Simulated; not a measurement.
**B2PLYP/STO-3G run of N2 (nitrogen)**

Aim: the vertical ionisation energy of N2 (nitrogen) at B2PLYP/STO-3G, from 2 runs. 

Program for the calculation: unnamed code.

29 further runs of the same task are left out: 15 that didn't finish, 14 set aside as unsound or not needed.

**Experimental background.**

From NIST CCCBDB, for the gas: vertical ionisation energy 15.58 eV.

The results are compared with them further down.

## Step 1: The structure to begin with

N2: 2 atoms, total charge 0, spin state singlet. SMILES: `N#N`. The coordinates come from a PBE0-D4/def2-TZVP relaxation.

Bond lengths: N1–N2 1.090 Å.

## Step 2: A single-point energy at B2PLYP/STO-3G

Input file input.yaml:

```yaml
crystal:
  periodic: [false, false, false]
  atoms:
    - {symbol: N, position_ang: [0.465500, -0.150300, 0.239800]}
    - {symbol: N, position_ang: [-0.465500, 0.150300, -0.239800]}
basis:
  gaussian:
    orbitals: STO-3G
magnetization:
  spin_polarized: false
  initial_magnetization: 0
hamiltonian:
  xc: {name: B2PLYP}
correlation:
  frozen_orbitals: {"N": 1}
accuracy: high
```

Run with:

```console
dft run input.yaml --threads 1 --pin off --max-ram 2610MiB --events-out events.jsonl --progress --plain --runs-dir runs
```

The log of the run:

```text
Warning: RAYON_NUM_THREADS=1 ignored (pool sized by the plan → 1); use --threads N
Functional definition: B2PLYP
  name "B2PLYP"
  parameter a = 0.53
  parameter c = 0.27
  exchange = (1 - a)*b88_x + a*exact_x
  correlation = (1 - c)*lyp_c + c*(mp2_os + mp2_ss)
150 factors; integrals over basis functions are off by at most 1.5e-8 eV
mean field evaluation 1: about -2934.9438 eV, gradient 3.1e0 eV
mean field evaluation 2: about -2934.9178 eV, gradient 3.2e0 eV
mean field evaluation 4: about -2934.9354 eV, gradient 1.8e-2 eV
mean field evaluation 8: about -2934.9353 eV, gradient 4.6e-7 eV
mean field -2934.93533563 eV, -107.8568842137 hartree, gradient 9.6e-9 eV, S^2 0.000000; 0 other end points of the search recorded, 0 dependent functions left out
2 core orbitals not correlated: weight in the atoms' cores, before any rotation towards them, 1.000 or more for the frozen orbitals, at most 0.000 for the correlated occupied ones
reference -2934.93534548 eV, -107.8568845758 hartree; 5, 5 occupied and 3, 3 virtual orbitals, 150 factors
second order -5.36718205 eV of doubles, -0.00000000 eV of singles
Total energy: -2936.38448463 eV, -107.9101394574 hartree
```

Wall time 0.34 s (1 thread of Intel Xeon Platinum 8375C at 2.90GHz (Ice Lake), shared host).

## Step 3: The doublet cation

Input file molecule.yaml:

```yaml
crystal:
  periodic: [false, false, false]
  atoms:
    - symbol: "N"
      position_ang: [0.465500, -0.150300, 0.239800]
    - symbol: "N"
      position_ang: [-0.465500, 0.150300, -0.239800]
basis:
  gaussian:
    orbitals: STO-3G
total_charge: 1
accuracy: high
correlation:
  frozen_orbitals: {"N": 1}
magnetization:
  spin_polarized: true
  initial_magnetization: 1
hamiltonian:
  xc: {name: B2PLYP}
```

Run with:

```console
dft run molecule.yaml --threads 1 --pin off --max-ram 2610MiB --events-out events.jsonl --progress --plain --runs-dir runs
```

The log of the run, cut to the lines that bear on the results:

```text
Warning: RAYON_NUM_THREADS=1 ignored (pool sized by the plan → 1); use --threads N
[... 2 set-up lines as earlier in the session ...]
[...]
150 factors; integrals over basis functions are off by at most 1.5e-8 eV
[...]
mean field -2920.09651649 eV, -107.3115676684 hartree, gradient 8.0e-10 eV, S^2 0.755623; 6 other end points of the search recorded, 0 dependent functions left out
2 core orbitals not correlated: weight in the atoms' cores, before any rotation towards them, 1.000 or more for the frozen orbitals, at most 0.000 for the correlated occupied ones
reference -2920.09652658 eV, -107.3115680393 hartree; 5, 4 occupied and 3, 4 virtual orbitals, 150 factors
second order -7.27844815 eV of doubles, -0.00000000 eV of singles
Total energy: -2922.06170758 eV, -107.3837871091 hartree
```

It took 0.64 s on 1 thread of Intel Xeon Platinum 8375C at 2.90GHz (Ice Lake), shared host; peak memory 0.11 GiB.

## Step 4: Outcome

At B2PLYP/STO-3G, 2 core orbitals frozen:

```
                                          quantity          value
                          singlet N2: total energy  -107.91014 Eh
                      doublet cation: total energy  -107.38379 Eh
                              doublet cation: ⟨S²⟩          0.756
vertical ionisation energy (to the doublet cation)      14.323 eV
```

**Reading.** The vertical ionisation energy comes to 14.32 eV (1382 kJ/mol). The measured vertical value is 15.58 eV (NIST CCCBDB): this level is 1.26 eV (8 %) too low. In a minimal basis such a difference can be off by several eV, whatever the method.
